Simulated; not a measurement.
# SiH3+ (triplet): inputs that go wrong at distance Si1–H2 = 2.713 Å

2 inputs are run for SiH3+ (triplet) as typed; the log has to tell whether the result can be used and what must change.

Method: the settings change from run to run; program: unnamed code, Gaussian basis.

15 further runs of the same task are left out: 11 that didn't finish, 4 set aside as unsound or not needed.

## Step 1: The geometry

The geometry derives from a PBE0/def2-TZVP stationary point (not a proven minimum). One bond is set to the value named and the two fragments are kept rigid.

4 atoms, charge 1, spin multiplicity 3.

Atoms are counted from 1 here; the program's logs count them from 0.

Bond lengths: Si1–H3 1.694 Å, Si1–H4 1.694 Å. Angles: H3–Si1–H4 30.1°.

## Step 2: Attempt 1

File in.yaml:

```yaml
crystal:
  periodic: [false, false, false]
  atoms:
    - {symbol: Si, position_ang: [0.000000, 0.101924, -0.058973]}
    - {symbol: H, position_ang: [0.000000, -2.249071, -1.412927]}
    - {symbol: H, position_ang: [0.439321, -0.295488, 1.528081]}
    - {symbol: H, position_ang: [-0.439321, -0.295488, 1.528081]}
basis:
  gaussian: {orbitals: def2-mTZVP, fitting: {mean_field: def2-universal-jkfit}, point_charges: [{charge: -1.00, position_ang: [5.176, 0.311, 0.232]}]}
total_charge: 1
magnetization: {spin_polarized: false, initial_magnetization: 2}
correlation: {method: mp2, frozen_orbitals: {Si: 9}}
scf: {lower_state_search: off}
output: {forces: true}
```

Launch:

```console
$ dft run in.yaml --threads 1 --pin off --events-out ev --progress --plain --max-ram 2393MiB
```

The program printed:

```text
Functional definition: HF
  name "HF"
  cite "Fock, Z. Phys. 61, 126 (1930) doi:10.1007/BF01340294"
  parent pbe
  exchange = exact_x
  correlation = 0
these checks for a lower state are left out or cut short: starts, cluster_reference, orbital_swaps, neighbouring_geometries, increment
Error: "frozen_orbitals" has no count for H
```

Run time: 0.06 s. Hardware: 1 thread of AMD EPYC 7R43, shared host.

What is wrong: The run was refused. The frozen-orbital counts are incomplete or too large. To mend it, leave frozen_orbitals out, or give each element a count that its core has.

## Step 3: Attempt 2

File in.yaml:

```yaml
crystal:
  periodic: [false, false, false]
  atoms:
    - {symbol: Si, position_ang: [0.000000, 0.101924, -0.058973]}
    - {symbol: H, position_ang: [0.000000, -2.249071, -1.412927]}
    - {symbol: H, position_ang: [0.439321, -0.295488, 1.528081]}
    - {symbol: H, position_ang: [-0.439321, -0.295488, 1.528081]}
basis:
  gaussian: {orbitals: 6-31G, fitting: {mean_field: def2-universal-jkfit}}
total_charge: 1
magnetization: {spin_polarized: false, initial_magnetization: 2}
correlation: {active_space: {window: {electrons: 4, orbitals: 4}, places: [1, 2]}}
```

The command is unchanged.

The program printed:

```text
Error: invalid value for `correlation.active_space`: name one of window, places and ras
```

Run time: 0.03 s. Hardware: 1 thread of AMD EPYC 7R43, shared host.

**Diagnosis.** The run was refused. The active space is defined twice. To mend it, keep one definition.

## Step 4: Summary

```csv
attempt,level,ended,cause,time
1,MP2 on ROHF/def2-mTZVP,refused,the frozen-orbital counts are incomplete or too large,0.06 s
2,"CASSCF(4,4)/6-31G",refused,the active space is defined twice,0.03 s
```

2 refused.
